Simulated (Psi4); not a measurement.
# C2H6S (dimethyl sulfide) at HF/cc-pVDZ

Aim: the vertical singlet–triplet gap of C2H6S (dimethyl sulfide) at HF/cc-pVDZ, from 2 runs. 

Program for the calculation: Psi4 1.11.

1 further run of the same task is left out (set aside as unsound or not needed).

**The experiment to reproduce.**

NIST CCCBDB quotes, for the gas: dipole moment 1.5 D.

How close the calculation comes is told below.

## (1) The structure to begin with

C2H6S: 9 atoms, total charge 0, spin state singlet. SMILES: `CSC`. The shape is that of a PBE0-D4/def2-TZVP optimisation.

Bond lengths: C1–S2 1.795 Å, S2–C3 1.795 Å, C1–H4 1.092 Å, C1–H5 1.090 Å, C1–H6 1.092 Å, C3–H7 1.092 Å, C3–H8 1.090 Å, C3–H9 1.092 Å. Some angles: C1–S2–C3 99.4°, S2–C1–H4 111.2°, S2–C1–H5 107.2°, S2–C1–H6 111.2°, S2–C3–H7 111.2°, S2–C3–H8 107.2°, S2–C3–H9 111.2°, H4–C1–H5 108.7°, H4–C1–H6 109.7°, H5–C1–H6 108.7°.

## (2) A single-point energy at HF/cc-pVDZ

The input, calc.inp:

```
memory 1600 MB

molecule {
  0 1
  C     -0.474900     1.046900    -0.732500
  S      0.826500    -0.185400    -0.836000
  C      0.522600    -1.063400     0.700100
  H     -1.461300     0.579200    -0.706700
  H     -0.404700     1.666000    -1.627400
  H     -0.347400     1.684100     0.145100
  H     -0.474300    -1.508800     0.710500
  H      1.262800    -1.861300     0.767400
  H      0.639300    -0.403800     1.562500
  units angstrom
  symmetry c1
  no_reorient
  no_com
}

set basis cc-pVDZ
set puream true
set e_convergence 1e-09
set d_convergence 1e-08
set scf_type pk

e_tot = energy("scf")
print_variables()
```

The run is started by

```console
psi4 calc.inp calc.out -n 1
```

calc.out:

```text
[...]
  Running in c1 symmetry.
[...]
  Nuclear repulsion =  111.397065897572247
[...]
  Multiplicity = 1
[...]
  Nalpha       = 17
  Nbeta        = 17
[...]
    Number of basis functions: 76
[...]
   @RHF iter   1:  -476.69424137336165   -4.66738e-01   3.85154e-03 ADIIS/DIIS
[...]
   @RHF iter  10:  -476.75832160061111   -1.69962e-11   6.71861e-09 DIIS
[...]
    Orbital Energies [Eh]
    ---------------------
    Doubly Occupied:
       1A    -91.935597     2A    -11.254896     3A    -11.254879
       4A     -8.939599     5A     -6.621694     6A     -6.620055
       7A     -6.617796     8A     -1.064300     9A     -0.951533
      10A     -0.804799    11A     -0.602255    12A     -0.600732
      13A     -0.576454    14A     -0.561965    15A     -0.492267
      16A     -0.431271    17A     -0.332116
[...]
  @RHF Final Energy:  -476.75832160061111
   => Energetics <=
    Nuclear Repulsion Energy =            111.3970658975722472
    One-Electron Energy =                -876.9863584582549265
    Two-Electron Energy =                 288.8309709600715678
    Total Energy =                       -476.7583216006111115
[...]
 Multipole Moments:
 ------------------------------------------------------------------------------------
     Multipole            Electronic (a.u.)      Nuclear  (a.u.)        Total (a.u.)
 ------------------------------------------------------------------------------------
 L = 1.  Multiply by 2.5417464519 to convert [e a0] to [Debye]
 Dipole X            :        -24.4917636           24.0460091           -0.4457546
 Dipole Y            :          5.5974531           -5.4991030            0.0983501
 Dipole Z            :         24.4906859          -24.0354266            0.4552593
 Magnitude           :                                                    0.6446944
[...]
```

Wall time 5.4 s (1 thread of Intel Xeon at 2.70GHz, shared host); peak memory 0.33 GiB.

## (3) The triplet

The input, c2h6s.xyz:

```xyz
9
C2H6S
C     -0.474900     1.046900    -0.732500
S      0.826500    -0.185400    -0.836000
C      0.522600    -1.063400     0.700100
H     -1.461300     0.579200    -0.706700
H     -0.404700     1.666000    -1.627400
H     -0.347400     1.684100     0.145100
H     -0.474300    -1.508800     0.710500
H      1.262800    -1.861300     0.767400
H      0.639300    -0.403800     1.562500
```

The input, c2h6s_ase.py:

```python
import numpy as np
from ase.calculators.psi4 import Psi4
from ase.io import read

a = read('c2h6s.xyz')
calc = Psi4(atoms=a, method='scf', basis='cc-pVDZ', memory='1600MB', num_threads=1, charge=0, multiplicity=3, label='psi4-calc', reference='uhf')
calc.psi4.set_options({'puream': True, 'e_convergence': 1e-09, 'd_convergence': 1e-08, 'scf_type': 'pk', 'maxiter': 100})
a.calc = calc

print(f'energy: {a.get_potential_energy():.6f} eV')
```

The run is started by

```console
python c2h6s_ase.py
```

psi4-calc.dat:

```text
[...]
  Running in c1 symmetry.
[...]
  Nuclear repulsion =  111.397065897572247
[...]
  Multiplicity = 3
[...]
  Nalpha       = 18
  Nbeta        = 16
[...]
    Number of basis functions: 76
[...]
   @UHF iter   1:  -476.45835646054576   -2.30853e-01   4.57388e-03 DIIS/ADIIS
[...]
   @UHF iter  14:  -476.55625481390291   -3.80851e-12   9.70073e-09 DIIS
[...]
   @S^2 Observed:                2.017807852E+00
[...]
    Orbital Energies [Eh]
    ---------------------
    Alpha Occupied:
       1A    -92.016617     2A    -11.234131     3A    -11.234099
       4A     -9.011735     5A     -6.707502     6A     -6.694367
       7A     -6.685608     8A     -1.116048     9A     -0.965496
      10A     -0.847633    11A     -0.625074    12A     -0.604984
      13A     -0.601928    14A     -0.567016    15A     -0.517600
      16A     -0.484653    17A     -0.431691    18A     -0.113766
    Alpha Virtual:
      19A      0.168164    20A      0.215049    21A      0.230760
      22A      0.236884    23A      0.250086    24A      0.274288
      25A      0.278273    26A      0.507170    27A      0.539934
[...]
  @UHF Final Energy:  -476.55625481390291
   => Energetics <=
    Nuclear Repulsion Energy =            111.3970658975722472
    One-Electron Energy =                -876.0266154130497398
    Two-Electron Energy =                 288.0732947015745822
    Total Energy =                       -476.5562548139029104
  UHF NO Occupations:
  HONO-2 :   16  A 1.9939070
  HONO-1 :   17  A 1.0000000
[...]
 Multipole Moments:
 ------------------------------------------------------------------------------------
     Multipole            Electronic (a.u.)      Nuclear  (a.u.)        Total (a.u.)
 ------------------------------------------------------------------------------------
 L = 1.  Multiply by 2.5417464519 to convert [e a0] to [Debye]
 Dipole X            :          2.7921319           -3.1025308           -0.3103989
 Dipole Y            :         -0.6163520            0.6846892            0.0683372
 Dipole Z            :         -2.8516928            3.1688697            0.3171769
 Magnitude           :                                                    0.4490196
[...]
```

The script printed:

```text
energy: -12967.756212 eV
```

Wall time 7.8 s (1 thread of Intel Xeon at 2.70GHz, shared host); peak memory 0.37 GiB.

## (4) Summary of results

At HF/cc-pVDZ:

```
                                        quantity          value
                           singlet: total energy  -476.75832 Eh
                          singlet: dipole moment         1.64 D
                            singlet: HOMO energy       -9.04 eV
                            singlet: LUMO energy        4.86 eV
                          singlet: HOMO–LUMO gap       13.90 eV
                           triplet: total energy  -476.55625 Eh
                          triplet: dipole moment         1.14 D
     triplet: HOMO energy (highest over α and β)       -3.10 eV
      triplet: LUMO energy (lowest over α and β)        0.63 eV
                                   triplet: ⟨S²⟩          2.018
vertical energy of the triplet above the singlet       5.499 eV
```

**Reading.** At this shape the triplet lies 5.50 eV (531 kJ/mol) above the singlet. At HF/cc-pVDZ: The measured dipole moment is 1.50 D (NIST CCCBDB); the computed value is 0.14 D (9 %) too high.
